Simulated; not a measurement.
# CH₄ (singlet): B2PLYP, PBE-QIDH, RKS PBE0 over a scan of the distance C1–H3, 6-31G

Aim: run CH₄ (singlet) with these functionals over a scan of the distance C1–H3, and hold them against the top wave-function level at the same points.

Computed with an electronic-structure code, Gaussian basis. Level: 6-31G, all electrons in the functionals, frozen cores in the correlation of double hybrids and RPA.

To be run: B2PLYP, PBE-QIDH, RKS PBE0, at 0.854 Å; 0.972 Å; 1.090 Å; 1.174 Å; 1.359 Å; 1.468 Å; 1.713 Å; 1.996 Å; 2.356 Å; 2.984 Å; 3.711 Å (not every functional at every point).

18 further runs of the same task are left out: 13 that didn't finish, 5 set aside as unsound or not needed.

### 1 What is computed

The geometry derives from a PBE0/def2-TZVP stationary point (not a proven minimum). One bond is set to the value named and the two fragments are kept rigid.

5 atoms, charge 0, spin multiplicity 1.

Atoms are counted from 1 here; the program's logs count them from 0.

Bond lengths: C1–H2 1.090 Å, C1–H3 1.090 Å, C1–H4 1.090 Å, C1–H5 1.090 Å. Angles: H2–C1–H3 109.5°, H2–C1–H4 109.5°, H2–C1–H5 109.5°, H3–C1–H4 109.5°, H3–C1–H5 109.5°, H4–C1–H5 109.5°.

Geometry (Å):

```xyz
5
CH4
C     0.00000    0.00000    0.00000
H     0.62804    0.63001    0.62922
H    -0.63158   -0.62673    0.62895
H    -0.62659    0.62816   -0.63250
H     0.63014   -0.63144   -0.62567
```

No dispersion term is added.

The geometry shown and the zero of energy belong to the point 1.090 Å. The yardstick, FCI, and other wave-function levels (R restricted, U unrestricted, valence and pair active spaces) come from earlier runs.

### 2 B2PLYP, 0.854 Å

Input file in.yaml:

```yaml
crystal:
  periodic: [false, false, false]
  atoms:
    - {symbol: C, position_ang: [-0.008581, -0.008515, 0.008545]}
    - {symbol: H, position_ang: [0.619456, 0.621496, 0.637767]}
    - {symbol: H, position_ang: [-0.503590, -0.499724, 0.501492]}
    - {symbol: H, position_ang: [-0.635175, 0.619650, -0.623952]}
    - {symbol: H, position_ang: [0.621558, -0.639959, -0.617130]}
basis:
  gaussian: {orbitals: 6-31G}
hamiltonian: {xc: {name: B2PLYP}}
correlation: {electrons: outside_noble_gas}
```

Command:

```console
> dft run in.yaml --threads 1 --pin off --events-out ev --progress --plain --max-ram 2393MiB
```

Standard output, cut to the lines that bear on the results:

```text
Functional definition: B2PLYP
  name "B2PLYP"
  cite "Grimme, J. Chem. Phys. 124, 034108 (2006) doi:10.1063/1.2148954"
  cite "Becke, Phys. Rev. A 38, 3098 (1988) doi:10.1103/PhysRevA.38.3098"
  cite "Lee, Yang & Parr, Phys. Rev. B 37, 785 (1988) doi:10.1103/PhysRevB.37.785"
[...]
255 factors; integrals over basis functions are off by at most 2.1e-4 eV
[...]
mean field -1097.59448867 eV, -40.3358534823 hartree, gradient 2.8e-6 eV, S^2 0.000000; 0 other end points of the search recorded, 0 dependent functions left out
1 core orbitals not correlated: weight in the atoms' cores, before any rotation towards them, 1.000 or more for the frozen orbitals, at most 0.000 for the correlated occupied ones
reference -1097.59456135 eV, -40.3358561533 hartree; 4, 4 occupied and 12, 12 virtual orbitals, 255 factors
second order -3.12452445 eV of doubles, -0.00000000 eV of singles
Total energy: -1098.43818295 eV, -40.3668586753 hartree
```

Run time: 0.36 s. Hardware: 1 thread of Arm Neoverse V1, shared host.

### 3 B2PLYP, 0.972 Å

Input file in.yaml:

```yaml
crystal:
  periodic: [false, false, false]
  atoms:
    - {symbol: C, position_ang: [-0.004283, -0.004251, 0.004266]}
    - {symbol: H, position_ang: [0.623753, 0.625760, 0.633488]}
    - {symbol: H, position_ang: [-0.567689, -0.563331, 0.565324]}
    - {symbol: H, position_ang: [-0.630878, 0.623915, -0.628231]}
    - {symbol: H, position_ang: [0.625855, -0.635694, -0.621409]}
basis:
  gaussian: {orbitals: 6-31G}
hamiltonian: {xc: {name: B2PLYP}}
correlation: {electrons: outside_noble_gas}
```

Launched as before.

Standard output, cut to the lines that bear on the results:

```text
Functional definition: B2PLYP
  name "B2PLYP"
  cite "Grimme, J. Chem. Phys. 124, 034108 (2006) doi:10.1063/1.2148954"
  cite "Becke, Phys. Rev. A 38, 3098 (1988) doi:10.1103/PhysRevA.38.3098"
  cite "Lee, Yang & Parr, Phys. Rev. B 37, 785 (1988) doi:10.1103/PhysRevB.37.785"
[...]
255 factors; integrals over basis functions are off by at most 2.2e-4 eV
[...]
mean field -1098.86914293 eV, -40.3826961623 hartree, gradient 2.1e-6 eV, S^2 0.000000; 0 other end points of the search recorded, 0 dependent functions left out
1 core orbitals not correlated: weight in the atoms' cores, before any rotation towards them, 1.000 or more for the frozen orbitals, at most 0.000 for the correlated occupied ones
reference -1098.86921602 eV, -40.3826988484 hartree; 4, 4 occupied and 12, 12 virtual orbitals, 255 factors
second order -3.20900876 eV of doubles, -0.00000000 eV of singles
Total energy: -1099.73564838 eV, -40.4145396505 hartree
```

It took 0.36 s on 1 thread of Arm Neoverse V1, shared host.

### 4 B2PLYP, 1.090 Å

Input file in.yaml:

```yaml
crystal:
  periodic: [false, false, false]
  atoms:
    - {symbol: C, position_ang: [0.000000, 0.000000, 0.000000]}
    - {symbol: H, position_ang: [0.628037, 0.630011, 0.629222]}
    - {symbol: H, position_ang: [-0.631581, -0.626732, 0.628949]}
    - {symbol: H, position_ang: [-0.626594, 0.628165, -0.632497]}
    - {symbol: H, position_ang: [0.630138, -0.631444, -0.625675]}
basis:
  gaussian: {orbitals: 6-31G}
hamiltonian: {xc: {name: B2PLYP}}
correlation: {electrons: outside_noble_gas}
```

Launched as before.

Standard output, cut to the lines that bear on the results:

```text
Functional definition: B2PLYP
  name "B2PLYP"
  cite "Grimme, J. Chem. Phys. 124, 034108 (2006) doi:10.1063/1.2148954"
  cite "Becke, Phys. Rev. A 38, 3098 (1988) doi:10.1103/PhysRevA.38.3098"
  cite "Lee, Yang & Parr, Phys. Rev. B 37, 785 (1988) doi:10.1103/PhysRevB.37.785"
[...]
255 factors; integrals over basis functions are off by at most 2.2e-4 eV
[...]
mean field -1099.16383796 eV, -40.3935260049 hartree, gradient 7.3e-7 eV, S^2 0.000000; 0 other end points of the search recorded, 0 dependent functions left out
1 core orbitals not correlated: weight in the atoms' cores, before any rotation towards them, 1.000 or more for the frozen orbitals, at most 0.000 for the correlated occupied ones
reference -1099.16391186 eV, -40.3935287209 hartree; 4, 4 occupied and 12, 12 virtual orbitals, 255 factors
second order -3.29264693 eV of doubles, -0.00000000 eV of singles
Total energy: -1100.05292653 eV, -40.4261994075 hartree
```

Run time: 0.36 s. Hardware: 1 thread of Arm Neoverse V1, shared host.

### 5 B2PLYP, 1.174 Å

Input file in.yaml:

```yaml
crystal:
  periodic: [false, false, false]
  atoms:
    - {symbol: C, position_ang: [0.003073, 0.003049, -0.003060]}
    - {symbol: H, position_ang: [0.631110, 0.633061, 0.626161]}
    - {symbol: H, position_ang: [-0.677419, -0.672217, 0.674598]}
    - {symbol: H, position_ang: [-0.623521, 0.631214, -0.635558]}
    - {symbol: H, position_ang: [0.633211, -0.628395, -0.628734]}
basis:
  gaussian: {orbitals: 6-31G}
hamiltonian: {xc: {name: B2PLYP}}
correlation: {electrons: outside_noble_gas}
```

The command is unchanged.

Standard output, cut to the lines that bear on the results:

```text
Functional definition: B2PLYP
  name "B2PLYP"
  cite "Grimme, J. Chem. Phys. 124, 034108 (2006) doi:10.1063/1.2148954"
  cite "Becke, Phys. Rev. A 38, 3098 (1988) doi:10.1103/PhysRevA.38.3098"
  cite "Lee, Yang & Parr, Phys. Rev. B 37, 785 (1988) doi:10.1103/PhysRevB.37.785"
[...]
255 factors; integrals over basis functions are off by at most 2.3e-4 eV
[...]
mean field -1099.04923225 eV, -40.3893143230 hartree, gradient 1.6e-6 eV, S^2 0.000000; 0 other end points of the search recorded, 0 dependent functions left out
1 core orbitals not correlated: weight in the atoms' cores, before any rotation towards them, 1.000 or more for the frozen orbitals, at most 0.000 for the correlated occupied ones
reference -1099.04930717 eV, -40.3893170760 hartree; 4, 4 occupied and 12, 12 virtual orbitals, 255 factors
second order -3.35283922 eV of doubles, -0.00000000 eV of singles
Total energy: -1099.95457376 eV, -40.4225850095 hartree
```

Wall time 0.36 s (1 thread of Arm Neoverse V1, shared host).

From 1.090 Å: +0.098 eV.

### 6 B2PLYP, 1.359 Å

Input file in.yaml:

```yaml
crystal:
  periodic: [false, false, false]
  atoms:
    - {symbol: C, position_ang: [0.009810, 0.009735, -0.009770]}
    - {symbol: H, position_ang: [0.637848, 0.639746, 0.619452]}
    - {symbol: H, position_ang: [-0.777915, -0.771942, 0.774674]}
    - {symbol: H, position_ang: [-0.616784, 0.637900, -0.642267]}
    - {symbol: H, position_ang: [0.639949, -0.621709, -0.635444]}
basis:
  gaussian: {orbitals: 6-31G}
hamiltonian: {xc: {name: B2PLYP}}
correlation: {electrons: outside_noble_gas}
```

Same command.

Standard output, cut to the lines that bear on the results:

```text
Functional definition: B2PLYP
  name "B2PLYP"
  cite "Grimme, J. Chem. Phys. 124, 034108 (2006) doi:10.1063/1.2148954"
  cite "Becke, Phys. Rev. A 38, 3098 (1988) doi:10.1103/PhysRevA.38.3098"
  cite "Lee, Yang & Parr, Phys. Rev. B 37, 785 (1988) doi:10.1103/PhysRevB.37.785"
[...]
255 factors; integrals over basis functions are off by at most 2.4e-4 eV
[...]
mean field -1098.34783492 eV, -40.3635384463 hartree, gradient 2.4e-6 eV, S^2 0.000000; 0 other end points of the search recorded, 0 dependent functions left out
1 core orbitals not correlated: weight in the atoms' cores, before any rotation towards them, 1.000 or more for the frozen orbitals, at most 0.000 for the correlated occupied ones
reference -1098.34791354 eV, -40.3635413358 hartree; 4, 4 occupied and 12, 12 virtual orbitals, 255 factors
second order -3.49089814 eV of doubles, -0.00000000 eV of singles
Total energy: -1099.29045604 eV, -40.3981791337 hartree
```

It took 0.36 s on 1 thread of Arm Neoverse V1, shared host.

From 1.090 Å: +0.762 eV.

### 7 B2PLYP, 1.468 Å

Input file in.yaml:

```yaml
crystal:
  periodic: [false, false, false]
  atoms:
    - {symbol: C, position_ang: [0.013780, 0.013674, -0.013723]}
    - {symbol: H, position_ang: [0.641817, 0.643685, 0.615499]}
    - {symbol: H, position_ang: [-0.837125, -0.830698, 0.833638]}
    - {symbol: H, position_ang: [-0.612814, 0.641839, -0.646220]}
    - {symbol: H, position_ang: [0.643918, -0.617770, -0.639397]}
basis:
  gaussian: {orbitals: 6-31G}
hamiltonian: {xc: {name: B2PLYP}}
correlation: {electrons: outside_noble_gas}
```

Launched as before.

Standard output, cut to the lines that bear on the results:

```text
Functional definition: B2PLYP
  name "B2PLYP"
  cite "Grimme, J. Chem. Phys. 124, 034108 (2006) doi:10.1063/1.2148954"
  cite "Becke, Phys. Rev. A 38, 3098 (1988) doi:10.1103/PhysRevA.38.3098"
  cite "Lee, Yang & Parr, Phys. Rev. B 37, 785 (1988) doi:10.1103/PhysRevB.37.785"
[...]
255 factors; integrals over basis functions are off by at most 2.5e-4 eV
[...]
mean field -1097.81075563 eV, -40.3438011467 hartree, gradient 3.0e-6 eV, S^2 0.000000; 0 other end points of the search recorded, 0 dependent functions left out
1 core orbitals not correlated: weight in the atoms' cores, before any rotation towards them, 1.000 or more for the frozen orbitals, at most 0.000 for the correlated occupied ones
reference -1097.81083676 eV, -40.3438041280 hartree; 4, 4 occupied and 12, 12 virtual orbitals, 255 factors
second order -3.58038635 eV of doubles, -0.00000000 eV of singles
Total energy: -1098.77754107 eV, -40.3793298563 hartree
```

It took 0.36 s on 1 thread of Arm Neoverse V1, shared host.

From 1.090 Å: +1.275 eV.

### 8 B2PLYP, 1.713 Å

Input file in.yaml:

```yaml
crystal:
  periodic: [false, false, false]
  atoms:
    - {symbol: C, position_ang: [0.022702, 0.022528, -0.022608]}
    - {symbol: H, position_ang: [0.650739, 0.652539, 0.606614]}
    - {symbol: H, position_ang: [-0.970213, -0.962764, 0.966172]}
    - {symbol: H, position_ang: [-0.603892, 0.650693, -0.655105]}
    - {symbol: H, position_ang: [0.652841, -0.608916, -0.648282]}
basis:
  gaussian: {orbitals: 6-31G}
magnetization: {spin_polarized: true, initial_magnetization: 0}
hamiltonian: {xc: {name: B2PLYP}}
correlation: {electrons: outside_noble_gas}
```

Same command.

Standard output, cut to the lines that bear on the results:

```text
Functional definition: B2PLYP
  name "B2PLYP"
  cite "Grimme, J. Chem. Phys. 124, 034108 (2006) doi:10.1063/1.2148954"
  cite "Becke, Phys. Rev. A 38, 3098 (1988) doi:10.1103/PhysRevA.38.3098"
  cite "Lee, Yang & Parr, Phys. Rev. B 37, 785 (1988) doi:10.1103/PhysRevB.37.785"
[...]
255 factors; integrals over basis functions are off by at most 2.4e-4 eV
[...]
mean field -1096.55996314 eV, -40.2978353703 hartree, gradient 3.6e-6 eV, S^2 0.000000; 2 other end points of the search recorded, 0 dependent functions left out
1 core orbitals not correlated: weight in the atoms' cores, before any rotation towards them, 1.000 or more for the frozen orbitals, at most 0.000 for the correlated occupied ones
reference -1096.56005031 eV, -40.2978385737 hartree; 4, 4 occupied and 12, 12 virtual orbitals, 255 factors
second order -3.81838086 eV of doubles, -0.00000000 eV of singles
Total energy: -1097.59101314 eV, -40.3357257591 hartree
```

It took 0.54 s on 1 thread of Arm Neoverse V1, shared host.

From the report: ⟨S²⟩ of the determinant 0.000 (pure singlet: 0.00).

From 1.090 Å: +2.462 eV.

### 9 B2PLYP, 1.996 Å

Input file in.yaml:

```yaml
crystal:
  periodic: [false, false, false]
  atoms:
    - {symbol: C, position_ang: [0.033009, 0.032755, -0.032871]}
    - {symbol: H, position_ang: [0.661046, 0.662766, 0.596350]}
    - {symbol: H, position_ang: [-1.123944, -1.115315, 1.119262]}
    - {symbol: H, position_ang: [-0.593585, 0.660920, -0.665369]}
    - {symbol: H, position_ang: [0.663147, -0.598689, -0.658546]}
basis:
  gaussian: {orbitals: 6-31G}
magnetization: {spin_polarized: true, initial_magnetization: 0}
hamiltonian: {xc: {name: B2PLYP}}
correlation: {electrons: outside_noble_gas}
```

Launched as before.

Standard output, cut to the lines that bear on the results:

```text
Functional definition: B2PLYP
  name "B2PLYP"
  cite "Grimme, J. Chem. Phys. 124, 034108 (2006) doi:10.1063/1.2148954"
  cite "Becke, Phys. Rev. A 38, 3098 (1988) doi:10.1103/PhysRevA.38.3098"
  cite "Lee, Yang & Parr, Phys. Rev. B 37, 785 (1988) doi:10.1103/PhysRevB.37.785"
[...]
255 factors; integrals over basis functions are off by at most 2.4e-4 eV
[...]
mean field -1095.37616819 eV, -40.2543317084 hartree, gradient 7.8e-6 eV, S^2 0.361609; 2 other end points of the search recorded, 0 dependent functions left out
1 core orbitals not correlated: weight in the atoms' cores, before any rotation towards them, 1.000 or more for the frozen orbitals, at most 0.000 for the correlated occupied ones
reference -1095.37626266 eV, -40.2543351799 hartree; 4, 4 occupied and 12, 12 virtual orbitals, 255 factors
second order -3.30246402 eV of doubles, -0.00000000 eV of singles
Total energy: -1096.26792794 eV, -40.2871032748 hartree
```

It took 0.9 s on 1 thread of Arm Neoverse V1, shared host.

From the report: ⟨S²⟩ of the determinant 0.362 (pure singlet: 0.00).

From 1.090 Å: +3.785 eV.

### 10 B2PLYP, 2.356 Å

Input file in.yaml:

```yaml
crystal:
  periodic: [false, false, false]
  atoms:
    - {symbol: C, position_ang: [0.046119, 0.045765, -0.045927]}
    - {symbol: H, position_ang: [0.674156, 0.675776, 0.583294]}
    - {symbol: H, position_ang: [-1.319502, -1.309372, 1.314006]}
    - {symbol: H, position_ang: [-0.580475, 0.673930, -0.678425]}
    - {symbol: H, position_ang: [0.676258, -0.585679, -0.671602]}
basis:
  gaussian: {orbitals: 6-31G}
magnetization: {spin_polarized: true, initial_magnetization: 0}
hamiltonian: {xc: {name: B2PLYP}}
correlation: {electrons: outside_noble_gas}
```

Launched as before.

Standard output, cut to the lines that bear on the results:

```text
Functional definition: B2PLYP
  name "B2PLYP"
  cite "Grimme, J. Chem. Phys. 124, 034108 (2006) doi:10.1063/1.2148954"
  cite "Becke, Phys. Rev. A 38, 3098 (1988) doi:10.1103/PhysRevA.38.3098"
  cite "Lee, Yang & Parr, Phys. Rev. B 37, 785 (1988) doi:10.1103/PhysRevB.37.785"
[...]
255 factors; integrals over basis functions are off by at most 2.5e-4 eV
[...]
mean field -1094.71931968 eV, -40.2301929708 hartree, gradient 1.9e-6 eV, S^2 0.768441; 3 other end points of the search recorded, 0 dependent functions left out
1 core orbitals not correlated: weight in the atoms' cores, before any rotation towards them, 1.000 or more for the frozen orbitals, at most 0.000 for the correlated occupied ones
reference -1094.71941967 eV, -40.2301966454 hartree; 4, 4 occupied and 12, 12 virtual orbitals, 255 factors
second order -2.75686047 eV of doubles, -0.00000000 eV of singles
Total energy: -1095.46377199 eV, -40.2575510888 hartree
```

It took 1 s on 1 thread of Arm Neoverse V1, shared host.

From the report: ⟨S²⟩ of the determinant 0.768 (pure singlet: 0.00). The determinant is far from a pure spin state, so its energy mixes those of several spin states (harmless only where they are near-degenerate, as at dissociation).

From 1.090 Å: +4.589 eV.

(Part 1 of 3 ends here.)
